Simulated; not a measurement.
With DFT-LDA with PAW potentials, ZnTe in the zinc blende structure (F-43m) relaxes to a = 5.995 Å. Zn has 4 nearest neighbours from 2.60 Å (tetrahedral); Te has 4 nearest neighbours from 2.60 Å (tetrahedral). Against the elements it lies at -0.39 eV/atom, with no fitted shifts.

The Kohn–Sham gap is 1.27 eV (direct). The valence maximum lies at Γ and the conduction minimum at Γ. The electron mass is 0.083 mₑ (isotropic).

An equation-of-state fit gives a bulk modulus of 55.4 GPa. The elastic constants imply a Debye temperature near 233 K. Without the LO–TO term the highest mode at Γ lies at 189 cm⁻¹.

Measured, for comparison: gap (eV) 2.43 [direct; static lattice; as given in Anna Miglio, Véronique Brousseau-Couture, Emile Godbout et al., npj Computational Materials (2020), arXiv:2011.12765] against 1.27 (no spin–orbit coupling); a (Å) 6.104 [room temperature; as given in Martin Albrecht, Beate Paulus, Hermann Stoll, Physical review. B, Condensed matter (1997), arXiv:cond-mat/9706128] against 5.995; B₀ (GPa) 51.0 [room temperature; as given in Determination of phase transition pressures of ZnTe under quasihydrostatic conditions, doi 10.1007/BF00998350 (1994)] against 55.4. The calculation is for a static lattice.

The LDA relaxation kept the symmetry of its start. Point labels and valley counts follow the cell and symmetry of the run, lower than the named group. The references are the lowest solids computed at this level, not always the standard phases. Spin–orbit coupling is left out wherever it is not named.

Potentials: the later of the program's two PAW sets.
